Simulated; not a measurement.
# AlMg+ (triplet): PBE, BLYP, r2SCAN, B97M-V, PBE0, B3LYP over vertical spin and charge gaps, def2-QZVPP

How well do these functionals follow the top wave-function level for AlMg+ (triplet) over vertical spin and charge gaps?

Program: an electronic-structure code, Gaussian basis. Level of theory: def2-QZVPP, all electrons in the functionals. These are calculated values, not measurements.

Plan: PBE, BLYP, r2SCAN, B97M-V, PBE0, B3LYP, at charge 1, triplet; charge 0, doublet; charge 0, quartet; charge 1, singlet; charge 1, quintet.

2 further runs of the same task are left out: 2 set aside as unsound or not needed.

### 1 The geometry

The geometry is a PBE0/def2-TZVP stationary point (not a proven minimum).

2 atoms, charge 1, spin multiplicity 3.

Atoms are counted from 1 here; the program's logs count them from 0.

No contacts short enough for the rule that draws bonds.

No dispersion term is added; B97M-V holds VV10 nonlocal correlation. B3LYP takes the VWN-RPA correlation.

The geometry shown and the zero of energy belong to the point charge 1, triplet. The yardstick, UCCSD(T), and other wave-function levels (R restricted, U unrestricted, valence and pair active spaces) come from earlier runs.

### 2 PBE, charge 1, triplet

File in.yaml:

```yaml
crystal:
  periodic: [false, false, false]
  atoms:
    - {symbol: Al, position_ang: [0.000000, 0.000000, 0.000000]}
    - {symbol: Mg, position_ang: [0.000000, 0.000000, 2.704200]}
basis:
  gaussian: {orbitals: "def2-QZVPP.json"}
total_charge: 1
magnetization: {spin_polarized: true, initial_magnetization: 2}
hamiltonian: {xc: {name: PBE}}
output: {orbitals: {seedname: orbitals}}
```

Launch:

```bash
$ dft run in.yaml --threads 1 --pin off --events-out ev --progress --plain --max-ram 2393MiB
```

What it wrote, cut to the lines that bear on the results:

```text
Functional definition: PBE
  name "PBE"
  cite "Perdew, Burke & Ernzerhof, Phys. Rev. Lett. 77, 3865 (1996) doi:10.1103/PhysRevLett.77.3865"
  parent pbe
[...]
718 factors; their error is unknown
[...]
mean field -12025.92143078 eV, -441.9444611189 hartree, gradient 3.8e-6 eV, S^2 2.007099; 8 other end points of the search recorded, 0 dependent functions left out
reference -12025.92148068 eV, -441.9444629526 hartree; 13, 11 occupied and 120, 122 virtual orbitals, 718 factors
Total energy: -12025.92148068 eV, -441.9444629526 hartree
```

It took 11 s on 1 thread of Arm Neoverse V2, shared host.

From the report: ⟨S²⟩ of the determinant 2.007 (pure triplet: 2.00).

### 3 PBE, charge 0, doublet

Edit in.yaml of step 2 so:

```diff
@@ -7,4 +7,3 @@
   gaussian: {orbitals: "def2-QZVPP.json"}
-total_charge: 1
-magnetization: {spin_polarized: true, initial_magnetization: 2}
+magnetization: {spin_polarized: true, initial_magnetization: 1}
 hamiltonian: {xc: {name: PBE}}
```

The command is unchanged.

What it wrote, cut to the lines that bear on the results:

```text
Functional definition: PBE
  name "PBE"
  cite "Perdew, Burke & Ernzerhof, Phys. Rev. Lett. 77, 3865 (1996) doi:10.1103/PhysRevLett.77.3865"
  parent pbe
[...]
718 factors; their error is unknown
[...]
mean field -12033.05579469 eV, -442.2066441568 hartree, gradient 4.1e-5 eV, S^2 0.760449; 15 other end points of the search recorded, 0 dependent functions left out
reference -12033.05583243 eV, -442.2066455436 hartree; 13, 12 occupied and 120, 121 virtual orbitals, 718 factors
Total energy: -12033.05583243 eV, -442.2066455436 hartree
```

It took 17 s on 1 thread of Arm Neoverse V2, shared host; peak memory 0.25 GiB.

From the report: ⟨S²⟩ of the determinant 0.760 (pure doublet: 0.75).

From charge 1, triplet: -7.134 eV.

### 4 PBE, charge 0, quartet

Edit in.yaml of step 3 so:

```diff
@@ -7,3 +7,3 @@
   gaussian: {orbitals: "def2-QZVPP.json"}
-magnetization: {spin_polarized: true, initial_magnetization: 1}
+magnetization: {spin_polarized: true, initial_magnetization: 3}
 hamiltonian: {xc: {name: PBE}}
```

Same command.

What it wrote, cut to the lines that bear on the results:

```text
Functional definition: PBE
  name "PBE"
  cite "Perdew, Burke & Ernzerhof, Phys. Rev. Lett. 77, 3865 (1996) doi:10.1103/PhysRevLett.77.3865"
  parent pbe
[...]
718 factors; their error is unknown
[...]
mean field -12031.74140333 eV, -442.1583411652 hartree, gradient 6.9e-6 eV, S^2 3.755821; 5 other end points of the search recorded, 0 dependent functions left out
reference -12031.74144584 eV, -442.1583427274 hartree; 14, 11 occupied and 119, 122 virtual orbitals, 718 factors
Total energy: -12031.74144584 eV, -442.1583427274 hartree
```

It took 16 s on 1 thread of Arm Neoverse V2, shared host; peak memory 0.27 GiB.

From the report: ⟨S²⟩ of the determinant 3.756 (pure quartet: 3.75).

From charge 1, triplet: -5.820 eV.

### 5 PBE, charge 1, singlet

Edit in.yaml of step 4 so:

```diff
@@ -7,3 +7,4 @@
   gaussian: {orbitals: "def2-QZVPP.json"}
-magnetization: {spin_polarized: true, initial_magnetization: 3}
+total_charge: 1
+magnetization: {spin_polarized: true, initial_magnetization: 0}
 hamiltonian: {xc: {name: PBE}}
```

Launched as before.

What it wrote, cut to the lines that bear on the results:

```text
Functional definition: PBE
  name "PBE"
  cite "Perdew, Burke & Ernzerhof, Phys. Rev. Lett. 77, 3865 (1996) doi:10.1103/PhysRevLett.77.3865"
  parent pbe
[...]
718 factors; their error is unknown
[...]
mean field -12027.33564378 eV, -441.9964324882 hartree, gradient 5.0e-6 eV, S^2 0.000000; 5 other end points of the search recorded, 0 dependent functions left out
reference -12027.33568291 eV, -441.9964339260 hartree; 12, 12 occupied and 121, 121 virtual orbitals, 718 factors
Total energy: -12027.33568291 eV, -441.9964339260 hartree
```

It took 6.5 s on 1 thread of Arm Neoverse V2, shared host.

From the report: ⟨S²⟩ of the determinant 0.000 (pure singlet: 0.00).

From charge 1, triplet: -1.414 eV.

### 6 PBE, charge 1, quintet

Edit in.yaml of step 5 so:

```diff
@@ -8,3 +8,3 @@
 total_charge: 1
-magnetization: {spin_polarized: true, initial_magnetization: 0}
+magnetization: {spin_polarized: true, initial_magnetization: 4}
 hamiltonian: {xc: {name: PBE}}
```

Same command.

What it wrote, cut to the lines that bear on the results:

```text
Functional definition: PBE
  name "PBE"
  cite "Perdew, Burke & Ernzerhof, Phys. Rev. Lett. 77, 3865 (1996) doi:10.1103/PhysRevLett.77.3865"
  parent pbe
[...]
718 factors; their error is unknown
[...]
mean field -12021.91399027 eV, -441.7971903965 hartree, gradient 7.9e-7 eV, S^2 6.000039; 4 other end points of the search recorded, 0 dependent functions left out
reference -12021.91404225 eV, -441.7971923067 hartree; 14, 10 occupied and 119, 123 virtual orbitals, 718 factors
Total energy: -12021.91404225 eV, -441.7971923067 hartree
```

Run time: 7 s. Hardware: 1 thread of Arm Neoverse V2, shared host.

From the report: ⟨S²⟩ of the determinant 6.000 (pure quintet: 6.00).

From charge 1, triplet: +4.007 eV.

### 7 BLYP, charge 1, triplet

Edit in.yaml of step 6 so:

```diff
@@ -8,4 +8,3 @@
 total_charge: 1
-magnetization: {spin_polarized: true, initial_magnetization: 4}
-hamiltonian: {xc: {name: PBE}}
-output: {orbitals: {seedname: orbitals}}
+magnetization: {spin_polarized: true, initial_magnetization: 2}
+hamiltonian: {xc: {name: BLYP}}
```

The command is unchanged.

What it wrote, cut to the lines that bear on the results:

```text
Functional definition: BLYP
  name "BLYP"
  cite "Becke, Phys. Rev. A 38, 3098 (1988) doi:10.1103/PhysRevA.38.3098"
  cite "Lee, Yang & Parr, Phys. Rev. B 37, 785 (1988) doi:10.1103/PhysRevB.37.785"
[...]
718 factors; their error is unknown
[...]
mean field -12033.39937628 eV, -442.2192705474 hartree, gradient 9.9e-6 eV, S^2 2.004460; 6 other end points of the search recorded, 0 dependent functions left out
reference -12033.39964981 eV, -442.2192805994 hartree; 13, 11 occupied and 120, 122 virtual orbitals, 718 factors
Total energy: -12033.39964981 eV, -442.2192805994 hartree
```

Run time: 14 s. Hardware: 1 thread of Arm Neoverse V2, shared host; peak memory 0.26 GiB.

From the report: ⟨S²⟩ of the determinant 2.004 (pure triplet: 2.00).

### 8 BLYP, charge 0, doublet

Edit in.yaml of step 7 so:

```diff
@@ -7,4 +7,3 @@
   gaussian: {orbitals: "def2-QZVPP.json"}
-total_charge: 1
-magnetization: {spin_polarized: true, initial_magnetization: 2}
+magnetization: {spin_polarized: true, initial_magnetization: 1}
 hamiltonian: {xc: {name: BLYP}}
```

Same command.

What it wrote, cut to the lines that bear on the results:

```text
Functional definition: BLYP
  name "BLYP"
  cite "Becke, Phys. Rev. A 38, 3098 (1988) doi:10.1103/PhysRevA.38.3098"
  cite "Lee, Yang & Parr, Phys. Rev. B 37, 785 (1988) doi:10.1103/PhysRevB.37.785"
[...]
718 factors; their error is unknown
[...]
mean field -12040.50427893 eV, -442.4803709038 hartree, gradient 1.3e-5 eV, S^2 0.755224; 15 other end points of the search recorded, 0 dependent functions left out
reference -12040.50451941 eV, -442.4803797413 hartree; 13, 12 occupied and 120, 121 virtual orbitals, 718 factors
Total energy: -12040.50451941 eV, -442.4803797413 hartree
```

Run time: 21 s. Hardware: 1 thread of Arm Neoverse V2, shared host; peak memory 0.26 GiB.

From the report: ⟨S²⟩ of the determinant 0.755 (pure doublet: 0.75).

From charge 1, triplet: -7.105 eV.

### 9 BLYP, charge 0, quartet

Edit in.yaml of step 8 so:

```diff
@@ -7,3 +7,3 @@
   gaussian: {orbitals: "def2-QZVPP.json"}
-magnetization: {spin_polarized: true, initial_magnetization: 1}
+magnetization: {spin_polarized: true, initial_magnetization: 3}
 hamiltonian: {xc: {name: BLYP}}
```

The command is unchanged.

What it wrote, cut to the lines that bear on the results:

```text
Functional definition: BLYP
  name "BLYP"
  cite "Becke, Phys. Rev. A 38, 3098 (1988) doi:10.1103/PhysRevA.38.3098"
  cite "Lee, Yang & Parr, Phys. Rev. B 37, 785 (1988) doi:10.1103/PhysRevB.37.785"
[...]
718 factors; their error is unknown
[...]
mean field -12038.92777826 eV, -442.4224355729 hartree, gradient 6.6e-6 eV, S^2 3.754270; 9 other end points of the search recorded, 0 dependent functions left out
reference -12038.92801620 eV, -442.4224443170 hartree; 14, 11 occupied and 119, 122 virtual orbitals, 718 factors
Total energy: -12038.92801620 eV, -442.4224443170 hartree
```

It took 18 s on 1 thread of Arm Neoverse V2, shared host; peak memory 0.27 GiB.

From the report: ⟨S²⟩ of the determinant 3.754 (pure quartet: 3.75).

From charge 1, triplet: -5.528 eV.

### 10 BLYP, charge 1, singlet

Edit in.yaml of step 9 so:

```diff
@@ -7,3 +7,4 @@
   gaussian: {orbitals: "def2-QZVPP.json"}
-magnetization: {spin_polarized: true, initial_magnetization: 3}
+total_charge: 1
+magnetization: {spin_polarized: true, initial_magnetization: 0}
 hamiltonian: {xc: {name: BLYP}}
```

Same command.

What it wrote, cut to the lines that bear on the results:

```text
Functional definition: BLYP
  name "BLYP"
  cite "Becke, Phys. Rev. A 38, 3098 (1988) doi:10.1103/PhysRevA.38.3098"
  cite "Lee, Yang & Parr, Phys. Rev. B 37, 785 (1988) doi:10.1103/PhysRevB.37.785"
[...]
718 factors; their error is unknown
[...]
mean field -12035.03414222 eV, -442.2793470875 hartree, gradient 4.0e-5 eV, S^2 0.000000; 5 other end points of the search recorded, 0 dependent functions left out
reference -12035.03441053 eV, -442.2793569476 hartree; 12, 12 occupied and 121, 121 virtual orbitals, 718 factors
Total energy: -12035.03441053 eV, -442.2793569476 hartree
```

It took 7.5 s on 1 thread of Arm Neoverse V2, shared host.

From the report: ⟨S²⟩ of the determinant 0.000 (pure singlet: 0.00).

From charge 1, triplet: -1.635 eV.

### 11 BLYP, charge 1, quintet

Edit in.yaml of step 10 so:

```diff
@@ -8,3 +8,3 @@
 total_charge: 1
-magnetization: {spin_polarized: true, initial_magnetization: 0}
+magnetization: {spin_polarized: true, initial_magnetization: 4}
 hamiltonian: {xc: {name: BLYP}}
```

Same command.

What it wrote, cut to the lines that bear on the results:

```text
Functional definition: BLYP
  name "BLYP"
  cite "Becke, Phys. Rev. A 38, 3098 (1988) doi:10.1103/PhysRevA.38.3098"
  cite "Lee, Yang & Parr, Phys. Rev. B 37, 785 (1988) doi:10.1103/PhysRevB.37.785"
[...]
718 factors; their error is unknown
[...]
mean field -12029.02078912 eV, -442.0583604369 hartree, gradient 4.4e-6 eV, S^2 6.000017; 4 other end points of the search recorded, 0 dependent functions left out
reference -12029.02113575 eV, -442.0583731754 hartree; 14, 10 occupied and 119, 123 virtual orbitals, 718 factors
Total energy: -12029.02113575 eV, -442.0583731754 hartree
```

It took 12 s on 1 thread of Arm Neoverse V2, shared host; peak memory 0.25 GiB.

From the report: ⟨S²⟩ of the determinant 6.000 (pure quintet: 6.00).

From charge 1, triplet: +4.379 eV.

### 12 r2SCAN, charge 1, triplet

Edit in.yaml of step 11 so:

```diff
@@ -8,3 +8,3 @@
 total_charge: 1
-magnetization: {spin_polarized: true, initial_magnetization: 4}
-hamiltonian: {xc: {name: BLYP}}
+magnetization: {spin_polarized: true, initial_magnetization: 2}
+hamiltonian: {xc: {name: r2SCAN}}
```

Launched as before.

What it wrote, cut to the lines that bear on the results:

```text
Functional definition: r2SCAN
  name "r2SCAN"
  cite "Furness, Kaplan, Ning, Perdew & Sun, J. Phys. Chem. Lett. 11, 8208 (2020) doi:10.1021/acs.jpclett.0c02405"
  cite "Furness, Kaplan, Ning, Perdew & Sun, J. Phys. Chem. Lett. 11, 9248 (2020) doi:10.1021/acs.jpclett.0c03077"
  parent r2scan
[...]
718 factors; their error is unknown
[...]
mean field -12031.40484212 eV, -442.1459727688 hartree, gradient 9.6e-6 eV, S^2 2.024334; 6 other end points of the search recorded, 0 dependent functions left out
reference -12031.40486355 eV, -442.1459735565 hartree; 13, 11 occupied and 120, 122 virtual orbitals, 718 factors
Total energy: -12031.40486355 eV, -442.1459735565 hartree
```

Wall time 28 s (1 thread of Arm Neoverse V2, shared host); peak memory 0.29 GiB.

From the report: ⟨S²⟩ of the determinant 2.024 (pure triplet: 2.00).

### 13 r2SCAN, charge 0, doublet

Edit in.yaml of step 12 so:

```diff
@@ -7,4 +7,3 @@
   gaussian: {orbitals: "def2-QZVPP.json"}
-total_charge: 1
-magnetization: {spin_polarized: true, initial_magnetization: 2}
+magnetization: {spin_polarized: true, initial_magnetization: 1}
 hamiltonian: {xc: {name: r2SCAN}}
```

The command is unchanged.

What it wrote, cut to the lines that bear on the results:

```text
Functional definition: r2SCAN
  name "r2SCAN"
  cite "Furness, Kaplan, Ning, Perdew & Sun, J. Phys. Chem. Lett. 11, 8208 (2020) doi:10.1021/acs.jpclett.0c02405"
  cite "Furness, Kaplan, Ning, Perdew & Sun, J. Phys. Chem. Lett. 11, 9248 (2020) doi:10.1021/acs.jpclett.0c03077"
  parent r2scan
[...]
718 factors; their error is unknown
[...]
mean field -12038.32088267 eV, -442.4001325713 hartree, gradient 1.9e-5 eV, S^2 0.805113; 12 other end points of the search recorded, 0 dependent functions left out
reference -12038.32091062 eV, -442.4001335981 hartree; 13, 12 occupied and 120, 121 virtual orbitals, 718 factors
Total energy: -12038.32091062 eV, -442.4001335981 hartree
```

It took 43 s on 1 thread of Arm Neoverse V2, shared host; peak memory 0.32 GiB.

From the report: ⟨S²⟩ of the determinant 0.805 (pure doublet: 0.75).

From charge 1, triplet: -6.916 eV.

### 14 r2SCAN, charge 0, quartet

Edit in.yaml of step 13 so:

```diff
@@ -7,3 +7,3 @@
   gaussian: {orbitals: "def2-QZVPP.json"}
-magnetization: {spin_polarized: true, initial_magnetization: 1}
+magnetization: {spin_polarized: true, initial_magnetization: 3}
 hamiltonian: {xc: {name: r2SCAN}}
```

Same command.

What it wrote, cut to the lines that bear on the results:

```text
Functional definition: r2SCAN
  name "r2SCAN"
  cite "Furness, Kaplan, Ning, Perdew & Sun, J. Phys. Chem. Lett. 11, 8208 (2020) doi:10.1021/acs.jpclett.0c02405"
  cite "Furness, Kaplan, Ning, Perdew & Sun, J. Phys. Chem. Lett. 11, 9248 (2020) doi:10.1021/acs.jpclett.0c03077"
  parent r2scan
[...]
718 factors; their error is unknown
[...]
mean field -12037.27600522 eV, -442.3617340332 hartree, gradient 2.2e-6 eV, S^2 3.777045; 11 other end points of the search recorded, 0 dependent functions left out
reference -12037.27603251 eV, -442.3617350358 hartree; 14, 11 occupied and 119, 122 virtual orbitals, 718 factors
Total energy: -12037.27603251 eV, -442.3617350358 hartree
```

Wall time 53 s (1 thread of Arm Neoverse V2, shared host); peak memory 0.31 GiB.

From the report: ⟨S²⟩ of the determinant 3.777 (pure quartet: 3.75).

From charge 1, triplet: -5.871 eV.

### 15 r2SCAN, charge 1, singlet

Edit in.yaml of step 14 so:

```diff
@@ -7,3 +7,4 @@
   gaussian: {orbitals: "def2-QZVPP.json"}
-magnetization: {spin_polarized: true, initial_magnetization: 3}
+total_charge: 1
+magnetization: {spin_polarized: true, initial_magnetization: 0}
 hamiltonian: {xc: {name: r2SCAN}}
```

The command is unchanged.

What it wrote, cut to the lines that bear on the results:

```text
Functional definition: r2SCAN
  name "r2SCAN"
  cite "Furness, Kaplan, Ning, Perdew & Sun, J. Phys. Chem. Lett. 11, 8208 (2020) doi:10.1021/acs.jpclett.0c02405"
  cite "Furness, Kaplan, Ning, Perdew & Sun, J. Phys. Chem. Lett. 11, 9248 (2020) doi:10.1021/acs.jpclett.0c03077"
  parent r2scan
[...]
718 factors; their error is unknown
[...]
mean field -12032.47558198 eV, -442.1853217329 hartree, gradient 3.0e-6 eV, S^2 0.000000; 2 other end points of the search recorded, 0 dependent functions left out
reference -12032.47559920 eV, -442.1853223657 hartree; 12, 12 occupied and 121, 121 virtual orbitals, 718 factors
Total energy: -12032.47559920 eV, -442.1853223657 hartree
```

Run time: 18 s. Hardware: 1 thread of Arm Neoverse V2, shared host; peak memory 0.26 GiB.

From the report: ⟨S²⟩ of the determinant 0.000 (pure singlet: 0.00).

From charge 1, triplet: -1.071 eV.

### 16 r2SCAN, charge 1, quintet

Edit in.yaml of step 15 so:

```diff
@@ -8,3 +8,3 @@
 total_charge: 1
-magnetization: {spin_polarized: true, initial_magnetization: 0}
+magnetization: {spin_polarized: true, initial_magnetization: 4}
 hamiltonian: {xc: {name: r2SCAN}}
```

Same command.

What it wrote, cut to the lines that bear on the results:

```text
Functional definition: r2SCAN
  name "r2SCAN"
  cite "Furness, Kaplan, Ning, Perdew & Sun, J. Phys. Chem. Lett. 11, 8208 (2020) doi:10.1021/acs.jpclett.0c02405"
  cite "Furness, Kaplan, Ning, Perdew & Sun, J. Phys. Chem. Lett. 11, 9248 (2020) doi:10.1021/acs.jpclett.0c03077"
  parent r2scan
[...]
718 factors; their error is unknown
[...]
mean field -12027.88145327 eV, -442.0164906168 hartree, gradient 6.5e-6 eV, S^2 6.000146; 4 other end points of the search recorded, 0 dependent functions left out
reference -12027.88147374 eV, -442.0164913692 hartree; 14, 10 occupied and 119, 123 virtual orbitals, 718 factors
Total energy: -12027.88147374 eV, -442.0164913692 hartree
```

Run time: 16 s. Hardware: 1 thread of Arm Neoverse V2, shared host; peak memory 0.27 GiB.

From the report: ⟨S²⟩ of the determinant 6.000 (pure quintet: 6.00).

From charge 1, triplet: +3.523 eV.

### 17 B97M-V, charge 1, triplet

Edit in.yaml of step 16 so:

```diff
@@ -8,3 +8,3 @@
 total_charge: 1
-magnetization: {spin_polarized: true, initial_magnetization: 4}
-hamiltonian: {xc: {name: r2SCAN}}
+magnetization: {spin_polarized: true, initial_magnetization: 2}
+hamiltonian: {xc: {name: B97M-V}}
```

Launched as before.

What it wrote, cut to the lines that bear on the results:

```text
Functional definition: B97M-V
  name "B97M-V"
  cite "Mardirossian & Head-Gordon, J. Chem. Phys. 142, 074111 (2015) doi:10.1063/1.4907719"
  cite "Becke, J. Chem. Phys. 107, 8554 (1997) doi:10.1063/1.475007"
  cite "Vydrov & Van Voorhis, J. Chem. Phys. 133, 244103 (2010) doi:10.1063/1.3521275"
  # Of w^i u^j: cxij and so on, Table III.
[...]
  gx(w, u) = cx00 + cx01*u + cx02*u^2 + (cx10 + cx11*u)*w
[...]
  gos(w, u) = cos00 + cos01*u + cos03*u^3 + cos10*w + cos32*w^3*u^2
[...]
      + integral(e_c_pw_mod_opposite_spin*gos(b97_w_opposite, b97_u_opposite)) + vv10(b, c)
718 factors; their error is unknown
[...]
mean field -12030.00313380 eV, -442.0944609382 hartree, gradient 8.1e-6 eV, S^2 2.004793; 6 other end points of the search recorded, 0 dependent functions left out
reference -12030.00320711 eV, -442.0944636323 hartree; 13, 11 occupied and 120, 122 virtual orbitals, 718 factors
Total energy: -12030.00320711 eV, -442.0944636323 hartree
```

It took 33 s on 1 thread of Arm Neoverse V2, shared host; peak memory 0.35 GiB.

From the report: ⟨S²⟩ of the determinant 2.005 (pure triplet: 2.00).

### 18 B97M-V, charge 0, doublet

Edit in.yaml of step 17 so:

```diff
@@ -7,4 +7,3 @@
   gaussian: {orbitals: "def2-QZVPP.json"}
-total_charge: 1
-magnetization: {spin_polarized: true, initial_magnetization: 2}
+magnetization: {spin_polarized: true, initial_magnetization: 1}
 hamiltonian: {xc: {name: B97M-V}}
```

Same command.

What it wrote, cut to the lines that bear on the results:

```text
Functional definition: B97M-V
  name "B97M-V"
  cite "Mardirossian & Head-Gordon, J. Chem. Phys. 142, 074111 (2015) doi:10.1063/1.4907719"
  cite "Becke, J. Chem. Phys. 107, 8554 (1997) doi:10.1063/1.475007"
  cite "Vydrov & Van Voorhis, J. Chem. Phys. 133, 244103 (2010) doi:10.1063/1.3521275"
  # Of w^i u^j: cxij and so on, Table III.
[...]
  gx(w, u) = cx00 + cx01*u + cx02*u^2 + (cx10 + cx11*u)*w
[...]
  gos(w, u) = cos00 + cos01*u + cos03*u^3 + cos10*w + cos32*w^3*u^2
[...]
      + integral(e_c_pw_mod_opposite_spin*gos(b97_w_opposite, b97_u_opposite)) + vv10(b, c)
718 factors; their error is unknown
[...]
mean field -12037.01094013 eV, -442.3519930706 hartree, gradient 2.3e-5 eV, S^2 0.761270; 10 other end points of the search recorded, 0 dependent functions left out
reference -12037.01099436 eV, -442.3519950635 hartree; 13, 12 occupied and 120, 121 virtual orbitals, 718 factors
Total energy: -12037.01099436 eV, -442.3519950635 hartree
```

Run time: 44 s. Hardware: 1 thread of Arm Neoverse V2, shared host; peak memory 0.36 GiB.

From the report: ⟨S²⟩ of the determinant 0.761 (pure doublet: 0.75).

From charge 1, triplet: -7.008 eV.

(Part 1 of 2 ends here.)
